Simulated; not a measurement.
# C₃H₃F₃: reading failed and doubtful runs

3 inputs were typed for C₃H₃F₃. Each is run as it stands; the log then has to tell whether the result can be used.

The runs use an electronic-structure code, Gaussian basis; the settings change from run to run.

## 1. The relaxed structure

The geometry comes from an earlier relaxation with PBE0-D4 in a triple-zeta def2 set; it is a stationary point, not always the lowest conformer.

SMILES `FCC=C(F)F`, 9 atoms, charge 0, spin multiplicity 1.

Atoms are counted from 1 here; the program's logs count them from 0.

Bond lengths: F1–C2 1.389 Å, C2–C3 1.482 Å, C2–H7 1.092 Å, C2–H8 1.094 Å, C3–C4 1.319 Å, C3–H9 1.082 Å, C4–F5 1.312 Å, C4–F6 1.310 Å. Angles: F1–C2–C3 110.4°, F1–C2–H7 107.9°, F1–C2–H8 106.9°, C3–C2–H7 111.5°, C3–C2–H8 110.9°, H7–C2–H8 109.1°, C2–C3–C4 123.0°, C2–C3–H9 119.8°, C4–C3–H9 117.2°, C3–C4–F5 125.6°, C3–C4–F6 124.7°, F5–C4–F6 109.8°.

## 2. Attempt 1

Contents of in.yaml:

```yaml
crystal:
  periodic: [false, false, false]
  atoms:
    - {symbol: F, position_ang: [-0.358276, -2.020931, -0.611163]}
    - {symbol: C, position_ang: [0.505434, -0.953978, -0.400205]}
    - {symbol: C, position_ang: [-0.088926, 0.010592, 0.554888]}
    - {symbol: C, position_ang: [-0.480385, 1.220713, 0.203785]}
    - {symbol: F, position_ang: [-0.387507, 1.733218, -1.000381]}
    - {symbol: F, position_ang: [-1.009204, 2.099022, 1.019950]}
    - {symbol: H, position_ang: [0.705041, -0.487803, -1.366895]}
    - {symbol: H, position_ang: [1.435664, -1.372194, -0.005432]}
    - {symbol: H, position_ang: [-0.233340, -0.274940, 1.588353]}
basis:
  gaussian: {orbitals: "6-31++G**", nuclear_model: gaussian}
total_charge: 4
hamiltonian: {xc: {name: wB97X}}
accuracy: high
```

The run is started by

```
dft run in.yaml --threads 4 --pin off --events-out ev --progress --plain --max-ram 10444MiB
```

The program printed:

```text
Functional definition: wB97X
  name "wB97X"
  cite "Chai & Head-Gordon, J. Chem. Phys. 128, 084106 (2008) doi:10.1063/1.2834918"
  cite "Becke, J. Chem. Phys. 107, 8554 (1997) doi:10.1063/1.475007"
  parameter omega = 0.3/bohr
  parameter cx = 0.157706
  parameter cx1 = 0.726479
  parameter cx2 = 1.04760
  parameter cx3 = -5.70635
  parameter cx4 = 13.2794
  parameter css1 = -4.33879
  parameter css2 = 18.2308
  parameter css3 = -31.7430
  parameter css4 = 17.2901
  parameter cos1 = 2.37031
  parameter cos2 = -11.3995
  parameter cos3 = 6.58405
  parameter cos4 = -3.78132
  # The coefficients of nought are those of the uniform gas.
  exchange = spin_sum(e_x_unif_sr(omega)*poly(b97_u_x, 1 - cx, cx1, cx2, cx3, cx4)) + cx*exact_x_sr(omega)
      + exact_x_lr(omega)
  correlation = spin_sum(e_c_pw_same_spin*poly(b97_u_same, 1, css1, css2, css3, css4))
      + integral(e_c_pw_opposite_spin*poly(b97_u_opposite, 1, cos1, cos2, cos3, cos4))
2808 factors; integrals over basis functions are off by at most 3.4e-9 eV
510 factors; integrals over basis functions are off by at most 2.2e-9 eV
mean field evaluation 1: about -11189.3014 eV, gradient 1.3e2 eV
mean field evaluation 2: about -11016.4911 eV, gradient 2.8e2 eV
mean field evaluation 4: about -11214.2481 eV, gradient 3.7e1 eV
mean field evaluation 8: about -11217.5222 eV, gradient 1.8e0 eV
mean field evaluation 16: about -11217.6136 eV, gradient 1.6e-1 eV
mean field evaluation 32: about -11217.6144 eV, gradient 9.6e-5 eV
mean field -11217.61440491 eV, -412.2397258082 hartree, gradient 7.5e-8 eV, S^2 0.000000; 2 other end points of the search recorded, 0 dependent functions left out
reference -11217.61439462 eV, -412.2397254300 hartree; 22, 22 occupied and 110, 110 virtual orbitals, 2808 factors
Total energy: -11217.61439462 eV, -412.2397254300 hartree
```

Run time: 13 s. Hardware: 4 threads of Intel Xeon Platinum 8488C, shared host; peak memory 0.88 GiB.

Diagnosis: It ended without an error, which proves nothing about the input. The charge is far from anything that the molecule holds. It asks for charge +4; the species has 0. Its energy belongs to another ion. Cure: type the charge that the molecule really has.

## 3. Attempt 2

Contents of in.yaml:

```yaml
crystal:
  periodic: [false, false, false]
  atoms:
    - {symbol: F, position_ang: [-0.358276, -2.020931, -0.611163]}
    - {symbol: C, position_ang: [0.505434, -0.953978, -0.400205]}
    - {symbol: C, position_ang: [-0.088926, 0.010592, 0.554888]}
    - {symbol: C, position_ang: [-0.480385, 1.220713, 0.203785]}
    - {symbol: F, position_ang: [-0.387507, 1.733218, -1.000381]}
    - {symbol: F, position_ang: [-1.009204, 2.099022, 1.019950]}
    - {symbol: H, position_ang: [0.705041, -0.487803, -1.366895]}
    - {symbol: H, position_ang: [1.435664, -1.372194, -0.005432]}
    - {symbol: H, position_ang: [-0.233340, -0.274940, 1.588353]}
basis:
  gaussian: {orbitals: def2-TZVP}
hamiltonian: {xc: {name: M06-2X}, dispersion: rvv10}
output: {forces: true}
```

Launched as before.

The program printed:

```text
Error: YAML parse error: error: line 15 column 19: hamiltonian.xc: no functional is named "M06-2X"; the names, which are not case-sensitive, are SVWN5, SPW92, PBE, PBE0, PBEsol, revPBE, revPBE0, RPBE, rPW86-PBE, HSE06, wPBEh, LC-wPBE, HISS, HF, BLYP, B3LYP, B3LYP5, BHLYP, CAM-B3LYP, r2SCAN, r2SCANh, r2SCAN0, r2SCAN50, B97, wB97, wB97X, wB97X-V, B97M-V, wB97M-V, B2PLYP, B2GP-PLYP, PBE0-DH, PBE-QIDH
  --> <input>:15:19
   |
13 | basis:
14 |   gaussian: {orbitals: def2-TZVP}
15 | hamiltonian: {xc: {name: M06-2X}, dispersion: rvv10}
   |                   ^ hamiltonian.xc: no functional is named "M06-2X"; the names, which are not case-sensitive, are SVWN5, SPW92, PBE, PBE0, PBEsol, revPBE, revPBE0, RPBE, rPW86-PBE, HSE06, wPBEh, LC-wPBE, HISS, HF, BLYP, B3LYP, B3LYP5, BHLYP, CAM-B3LYP, r2SCAN, r2SCANh, r2SCAN0, r2SCAN50, B97, wB97, wB97X, wB97X-V, B97M-V, wB97M-V, B2PLYP, B2GP-PLYP, PBE0-DH, PBE-QIDH
16 | output: {forces: true}
   |
```

It took 0.05 s on 4 threads of Intel Xeon Platinum 8488C, shared host.

What is wrong: The program refused the input. The method's name isn't one that the program takes here. To mend it, name a functional that the program knows.

## 4. Attempt 3

Contents of in.yaml:

```yaml
crystal:
  periodic: [false, false, false]
  atoms:
    - {symbol: F, position_ang: [-0.358276, -2.020931, -0.611163]}
    - {symbol: C, position_ang: [0.505434, -0.953978, -0.400205]}
    - {symbol: C, position_ang: [-0.088926, 0.010592, 0.554888]}
    - {symbol: C, position_ang: [-0.480385, 1.220713, 0.203785]}
    - {symbol: F, position_ang: [-0.387507, 1.733218, -1.000381]}
    - {symbol: F, position_ang: [-1.009204, 2.099022, 1.019950]}
    - {symbol: H, position_ang: [0.705041, -0.487803, -1.366895]}
    - {symbol: H, position_ang: [1.435664, -1.372194, -0.005432]}
    - {symbol: H, position_ang: [-0.233340, -0.274940, 1.588353]}
basis:
  gaussian: {orbitals: STO-3G}
magnetization: {spin_polarized: true, initial_magnetization: 1}
hamiltonian: {xc: {name: SPW92}}
output: {forces: true}
```

Launched as before.

The program printed:

```text
Error: a molecule whose nuclei and cores have a total charge of 48 cannot have a net charge of 0 together with 1 unpaired electrons
```

Wall time 0.05 s (4 threads of Intel Xeon Platinum 8488C, shared host).

**Diagnosis.** The program refused the input. The number of unpaired electrons doesn't fit the electron count. Fix: make charge and initial_magnetization agree: an even electron count takes an even number of unpaired electrons.

## 5. How the tries ended

| attempt | level | ended | cause | time |
| --- | --- | --- | --- | --- |
| 1 | wB97X/6-31++G** | converged | the charge is far from anything that the molecule holds | 13 s |
| 2 | M06-2X/def2-TZVP | refused | the method's name isn't one that the program takes here | 0.05 s |
| 3 | SPW92/STO-3G | refused | the number of unpaired electrons doesn't fit the electron count | 0.05 s |

In words: 1 converged, 2 refused. A refusal costs next to no computing time. The dangerous case is the input that converges on a wrong geometry, charge, spin, basis or grid: often only a look at the input shows it.
